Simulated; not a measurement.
# CHNa (singlet): correlated methods under varied settings at angle Na2–C1–H3 = 122.3°

What do other methods and options give for CHNa (singlet) at this geometry, and how long do they take?

The runs use an electronic-structure code, Gaussian basis; the settings change from run to run.

30 further runs of the same task are left out: 16 for a known fault of the program, 10 that didn't finish, 4 set aside as unsound or not needed. Runs told in other sessions of the task aren't counted.

## 1. The system

The geometry derives from a PBE0/def2-TZVP stationary point (not a proven minimum). One angle is set to the value named; bond lengths are kept.

3 atoms, charge 0, spin multiplicity 1.

Atoms are counted from 1 here; the program's logs count them from 0.

Bond lengths: C1–Na2 2.359 Å, C1–H3 1.119 Å. Angles: Na2–C1–H3 122.3°.

## 2. CCSD on RHF/cc-pVTZ

The input, in.yaml:

```yaml
crystal:
  periodic: [false, false, false]
  atoms:
    - {symbol: C, position_ang: [0.000000, 0.006088, 1.489715]}
    - {symbol: Na, position_ang: [0.000000, -0.045475, -0.868895]}
    - {symbol: H, position_ang: [0.000000, 0.964678, 2.066779]}
basis:
  gaussian: {orbitals: cc-pVTZ}
magnetization: {spin_polarized: false}
correlation: {method: ccsd, electrons: all}
```

The run is started by

```
dft run in.yaml --threads 1 --pin off --events-out ev --progress --plain --max-ram 2393MiB
```

Standard output, cut to the lines that bear on the results:

```text
Functional definition: HF
  name "HF"
  cite "Fock, Z. Phys. 61, 126 (1930) doi:10.1007/BF01340294"
  parent pbe
[...]
445 factors; integrals over basis functions are off by at most 9.1e-4 eV
[...]
mean field -5445.85729764 eV, -200.1315643534 hartree, gradient 8.6e-6 eV, S^2 0.000000; 4 other end points of the search recorded, 0 dependent functions left out; unrestricted orbitals would lower it
determinant -5445.85729764 eV, -200.1315643534 hartree, with singles and doubles -5451.22700244 eV, -200.3288973654 hartree
determinant -5445.26189829 eV, -200.1096838309 hartree, with singles and doubles -5450.63638605 eV, -200.3071926131 hartree
unrestricted determinant -5447.01449375 eV, -200.1740905263 hartree, S^2 1.0082
reference -5445.85729764 eV, -200.1315643534 hartree; 9, 9 occupied and 69, 69 virtual orbitals, 445 factors
second order -4.63425265 eV of doubles, -0.00000000 eV of singles
cycle   1  -5.26970026 eV  change   -4.5e-1 eV  update   3.0e-2
[...]
cycle  14  -5.29361658 eV  change   -2.4e-6 eV  update   1.5e-5
Total energy: -5451.15091422 eV, -200.3261011748 hartree
```

Run time: 3.9 s. Hardware: 1 thread of Arm Neoverse N1, shared host.

From the report: correlation -5.2936 eV; T1 0.014; largest double amplitude 0.08.

## 3. CCSD on RHF/6-31G

Edit in.yaml of step 2 so:

```diff
@@ -7,4 +7,5 @@
 basis:
-  gaussian: {orbitals: cc-pVTZ}
+  gaussian: {orbitals: 6-31G}
 magnetization: {spin_polarized: false}
-correlation: {method: ccsd, electrons: all}
+correlation: {method: ccsd, electrons: valence}
+scf: {omitted_lower_state_checks: [cluster_reference]}
```

Launched as before.

Standard output, cut to the lines that bear on the results:

```text
Functional definition: HF
  name "HF"
  cite "Fock, Z. Phys. 61, 126 (1930) doi:10.1007/BF01340294"
  parent pbe
[...]
291 factors; integrals over basis functions are off by at most 2.9e-4 eV
[...]
mean field -5444.51246833 eV, -200.0821427879 hartree, gradient 4.7e-6 eV, S^2 0.000000; 6 other end points of the search recorded, 0 dependent functions left out; unrestricted orbitals would lower it
2 core orbitals not correlated: weight in the atoms' cores, before any rotation towards them, 1.000 or more for the frozen orbitals, at most 0.000 for the correlated occupied ones
reference -5444.51246833 eV, -200.0821427879 hartree; 7, 7 occupied and 15, 15 virtual orbitals, 291 factors
second order -2.05528658 eV of doubles, -0.00000000 eV of singles
cycle   1  -2.34789299 eV  change   -2.9e-1 eV  update   1.0e-1
[...]
cycle  18  -2.68052742 eV  change    1.5e-6 eV  update   1.2e-5
Total energy: -5447.19299575 eV, -200.1806503538 hartree
Checks for a lower state left out: cluster_reference
```

Wall time 0.48 s (1 thread of Arm Neoverse N1, shared host).

From the report: correlation -2.6805 eV; T1 0.045; largest double amplitude 0.11.

## 4. MP2 on RHF/def2-SVP

Edit in.yaml of step 3 so:

```diff
@@ -7,5 +7,5 @@
 basis:
-  gaussian: {orbitals: 6-31G}
+  gaussian: {orbitals: def2-SVP}
 magnetization: {spin_polarized: false}
-correlation: {method: ccsd, electrons: valence}
-scf: {omitted_lower_state_checks: [cluster_reference]}
+correlation: {method: mp2, electrons: outside_noble_gas}
+accuracy: high
```

Launched as before.

Standard output, cut to the lines that bear on the results:

```text
Functional definition: HF
  name "HF"
  cite "Fock, Z. Phys. 61, 126 (1930) doi:10.1007/BF01340294"
  parent pbe
[...]
645 factors; integrals over basis functions are off by at most 3.7e-9 eV
[...]
mean field -5442.77010414 eV, -200.0181120850 hartree, gradient 1.8e-8 eV, S^2 0.000000; 6 other end points of the search recorded, 0 dependent functions left out; unrestricted orbitals would lower it
[...]
unrestricted determinant -5443.93313066 eV, -200.0608525213 hartree, S^2 1.0001
6 core orbitals not correlated: weight in the atoms' cores, before any rotation towards them, 1.000 or more for the frozen orbitals, at most 0.000 for the correlated occupied ones
reference -5442.77010414 eV, -200.0181120850 hartree; 3, 3 occupied and 25, 25 virtual orbitals, 645 factors
second order -3.08946973 eV of doubles, -0.00000000 eV of singles
Total energy: -5445.85957387 eV, -200.1316480034 hartree
```

It took 0.66 s on 1 thread of Arm Neoverse N1, shared host.

## 5. CISD/6-31G

The input, in.yaml:

```yaml
crystal:
  periodic: [false, false, false]
  atoms:
    - {symbol: C, position_ang: [0.000000, 0.006088, 1.489715]}
    - {symbol: Na, position_ang: [0.000000, -0.045475, -0.868895]}
    - {symbol: H, position_ang: [0.000000, 0.964678, 2.066779]}
basis:
  gaussian: {orbitals: 6-31G}
hamiltonian: {pseudopotentials: {relativity: scalar}}
correlation: {active_space: {ras: {orbitals: [3, 0, 15], electrons: 6, max_holes: 2, max_particles: 2}, fixed_orbitals: true}}
accuracy: high
output: {forces: true}
```

Launched as before.

Standard output, cut to the lines that bear on the results:

```text
Functional definition: HF
  name "HF"
  cite "Fock, Z. Phys. 61, 126 (1930) doi:10.1007/BF01340294"
  parent pbe
[...]
510 factors; integrals over basis functions are off by at most 3.5e-9 eV
[...]
mean field -5450.14440969 eV, -200.2891128155 hartree, gradient 4.2e-8 eV, S^2 0.000000; 6 other end points of the search recorded, 0 dependent functions left out
reference -5450.14440969 eV, -200.2891128155 hartree; 9, 9 occupied and 15, 15 virtual orbitals, 510 factors
state -5452.62503181 eV, -200.3802739971 hartree
[...]
Total energy: -5452.62503181 eV, -200.3802739971 hartree
Relativity: scalar
Atom 0 at     0.000000     0.006088     1.489715 Å, force    -0.000000    -0.402374     0.038842 eV/Å
Atom 1 at     0.000000    -0.045475    -0.868895 Å, force     0.000000     0.053261    -0.111935 eV/Å
Atom 2 at     0.000000     0.964678     2.066779 Å, force     0.000000     0.349113     0.073094 eV/Å
Dipole moment:    -0.000000    -0.097138    -0.922417 e Å
```

It took 1.1 s on 1 thread of Arm Neoverse N1, shared host.

From the report: 1,666 determinants.

## 6. BCCD on UHF/cc-pVDZ

The input, in.yaml:

```yaml
crystal:
  periodic: [false, false, false]
  atoms:
    - {symbol: C, position_ang: [0.000000, 0.006088, 1.489715]}
    - {symbol: Na, position_ang: [0.000000, -0.045475, -0.868895]}
    - {symbol: H, position_ang: [0.000000, 0.964678, 2.066779]}
basis:
  gaussian: {orbitals: cc-pVDZ}
magnetization: {spin_polarized: true, initial_magnetization: 0}
correlation: {method: bccd, electrons: outside_noble_gas}
scf: {lower_state_search: full}
```

Same command.

Standard output, cut to the lines that bear on the results:

```text
Functional definition: HF
  name "HF"
  cite "Fock, Z. Phys. 61, 126 (1930) doi:10.1007/BF01340294"
  parent pbe
[...]
344 factors; integrals over basis functions are off by at most 7.7e-4 eV
[...]
mean field -5446.54751001 eV, -200.1569291904 hartree, gradient 2.2e-6 eV, S^2 1.001873; 31 other end points of the search recorded, 0 dependent functions left out
determinant -5446.54751001 eV, -200.1569291904 hartree, with singles and doubles -5449.96019945 eV, -200.2823432141 hartree
determinant -5446.51373607 eV, -200.1556880210 hartree, with singles and doubles -5449.92722870 eV, -200.2811315615 hartree
determinant -5445.67454500 eV, -200.1248483179 hartree, with singles and doubles -5449.11484904 eV, -200.2512771595 hartree
determinant -5445.67335712 eV, -200.1248046644 hartree, with singles and doubles -5449.19516136 eV, -200.2542285827 hartree
[...]
determinant -5444.95698263 eV, -200.0984783872 hartree, with singles and doubles -5448.26501909 eV, -200.2200464851 hartree
determinant -5446.54751001 eV, -200.1569291904 hartree, with singles and doubles -5450.01200012 eV, -200.2842468534 hartree
determinant -5446.51373607 eV, -200.1556880210 hartree, with singles and doubles -5449.99317867 eV, -200.2835551779 hartree
6 core orbitals not correlated: weight in the atoms' cores, before any rotation towards them, 1.000 or more for the frozen orbitals, at most 0.000 for the correlated occupied ones
reference -5446.54751001 eV, -200.1569291904 hartree; 3, 3 occupied and 28, 28 virtual orbitals, 344 factors
second order -2.74721926 eV of doubles, -0.00000000 eV of singles
cycle   1  -3.45805206 eV  change    6.4e-3 eV  update   5.6e-3
[...]
cycle  15  -3.46240654 eV  change    6.2e-7 eV  update   4.7e-6
WARN: the results are in doubt because among natural orbitals full CI differs from the method by +0.770 eV
Total energy: -5450.00991655 eV, -200.2841702840 hartree
In doubt: among natural orbitals full CI differs from the method by +0.770 eV
```

Run time: 9 s. Hardware: 1 thread of Arm Neoverse N1, shared host.

From the report: ⟨S²⟩ of the determinant 1.002 (pure singlet: 0.00); correlation -3.4624 eV; largest double amplitude 0.13. The determinant of BCCD (⟨S²⟩ 1.00) is far from a pure spin state, so its energy mixes those of several spin states; that is harmless only where they are near-degenerate. Mind the lines of doubt at the end of the log.

## 7. CASCI(4,5)/STO-3G

The input, in.yaml:

```yaml
crystal:
  periodic: [false, false, false]
  atoms:
    - {symbol: C, position_ang: [0.000000, 0.006088, 1.489715]}
    - {symbol: Na, position_ang: [0.000000, -0.045475, -0.868895]}
    - {symbol: H, position_ang: [0.000000, 0.964678, 2.066779]}
basis:
  gaussian: {orbitals: STO-3G, fitting: {mean_field: def2-universal-jkfit}}
hamiltonian: {pseudopotentials: {relativity: none}}
correlation: {active_space: {window: {electrons: 4, orbitals: 5}, fixed_orbitals: true}}
```

The command is unchanged.

Standard output:

```text
Functional definition: HF
  name "HF"
  cite "Fock, Z. Phys. 61, 126 (1930) doi:10.1007/BF01340294"
  parent pbe
  exchange = exact_x
  correlation = 0
205 factors; integrals over basis functions are off by at most 5.9e-3 eV
mean field evaluation 1: about -5375.3596 eV, gradient 1.3e1 eV
mean field evaluation 2: about -5375.8746 eV, gradient 3.0e0 eV
mean field evaluation 4: about -5375.9005 eV, gradient 1.7e-1 eV
mean field evaluation 8: about -5375.7868 eV, gradient 9.7e-1 eV
mean field -5375.90078963 eV, -197.5607101023 hartree, gradient 7.0e-7 eV, S^2 0.000000; 2 other end points of the search recorded, 0 dependent functions left out
reference -5375.90078963 eV, -197.5607101023 hartree; 9, 9 occupied and 6, 6 virtual orbitals, 205 factors
state -5376.39544360 eV, -197.5788883006 hartree
Total energy: -5376.39544360 eV, -197.5788883006 hartree
```

Wall time 0.09 s (1 thread of Arm Neoverse N1, shared host).

From the report: 52 determinants; active occupations 1.99, 1.74, 0.27, 0.00, 0.00.

## 8. CCSD on RHF/6-31G

The input, in.yaml:

```yaml
crystal:
  periodic: [false, false, false]
  atoms:
    - {symbol: C, position_ang: [0.000000, 0.006088, 1.489715]}
    - {symbol: Na, position_ang: [0.000000, -0.045475, -0.868895]}
    - {symbol: H, position_ang: [0.000000, 0.964678, 2.066779]}
basis:
  gaussian: {orbitals: 6-31G}
magnetization: {spin_polarized: false}
correlation: {method: ccsd, electrons: all}
```

The command is unchanged.

Standard output, cut to the lines that bear on the results:

```text
Functional definition: HF
  name "HF"
  cite "Fock, Z. Phys. 61, 126 (1930) doi:10.1007/BF01340294"
  parent pbe
[...]
291 factors; integrals over basis functions are off by at most 2.9e-4 eV
[...]
mean field -5444.51246833 eV, -200.0821427879 hartree, gradient 4.7e-6 eV, S^2 0.000000; 6 other end points of the search recorded, 0 dependent functions left out; unrestricted orbitals would lower it
[...]
determinant -5444.51246833 eV, -200.0821427879 hartree, with singles and doubles -5447.19699802 eV, -200.1807974343 hartree
determinant -5443.84925780 eV, -200.0577702505 hartree, with singles and doubles -5446.45042283 eV, -200.1533613021 hartree
unrestricted determinant -5445.53978075 eV, -200.1198958233 hartree, S^2 0.9870
reference -5444.51246833 eV, -200.0821427879 hartree; 9, 9 occupied and 15, 15 virtual orbitals, 291 factors
second order -2.08711845 eV of doubles, -0.00000000 eV of singles
cycle   1  -2.67691167 eV  change   -3.9e-2 eV  update   4.0e-2
[...]
cycle  15  -2.70835200 eV  change   -2.3e-6 eV  update   2.0e-5
Total energy: -5447.22082032 eV, -200.1816728880 hartree
```

It took 0.72 s on 1 thread of Arm Neoverse N1, shared host.

From the report: correlation -2.7084 eV; T1 0.040; largest double amplitude 0.11.

## 9. CCSD/6-31G

Edit in.yaml of step 8 so:

```diff
@@ -8,3 +8,4 @@
   gaussian: {orbitals: 6-31G}
-magnetization: {spin_polarized: false}
-correlation: {method: ccsd, electrons: all}
+magnetization: {spin_polarized: true, initial_magnetization: 0}
+hamiltonian: {xc: {name: PBE}}
+correlation: {method: ccsd, electrons: valence}
```

The command is unchanged.

Standard output, cut to the lines that bear on the results:

```text
Functional definition: PBE
  name "PBE"
  cite "Perdew, Burke & Ernzerhof, Phys. Rev. Lett. 77, 3865 (1996) doi:10.1103/PhysRevLett.77.3865"
  parent pbe
[...]
291 factors; integrals over basis functions are off by at most 2.9e-4 eV
[...]
mean field -5459.25160344 eV, -200.6237960128 hartree, gradient 9.0e-7 eV, S^2 0.946445; 15 other end points of the search recorded, 0 dependent functions left out
2 core orbitals not correlated: weight in the atoms' cores, before any rotation towards them, 1.000 or more for the frozen orbitals, at most 0.000 for the correlated occupied ones
reference -5445.15256279 eV, -200.1056658254 hartree; 7, 7 occupied and 15, 15 virtual orbitals, 291 factors
second order -2.01067857 eV of doubles, -0.25195452 eV of singles
cycle   1  -2.32630043 eV  change   -7.2e-2 eV  update   9.1e-2
[...]
cycle  25  -2.85119303 eV  change    2.0e-6 eV  update   1.6e-6
WARN: the results are in doubt because among natural orbitals full CI differs from the method by +0.872 eV
Total energy: -5448.00375582 eV, -200.2104452366 hartree
In doubt: among natural orbitals full CI differs from the method by +0.872 eV
```

Run time: 16 s. Hardware: 1 thread of Arm Neoverse N1, shared host.

From the report: ⟨S²⟩ of the determinant 0.946 (pure singlet: 0.00); correlation -2.8512 eV; T1 0.052; largest double amplitude 0.30. The determinant of CCSD (⟨S²⟩ 0.95) is far from a pure spin state, so its energy mixes those of several spin states; that is harmless only where they are near-degenerate. The orbitals are Kohn-Sham ones, so correlation energy and T1 don't compare with those on Hartree-Fock orbitals. The program marks this result as in doubt; its last lines say why.

(Part 1 of 2 ends here.)
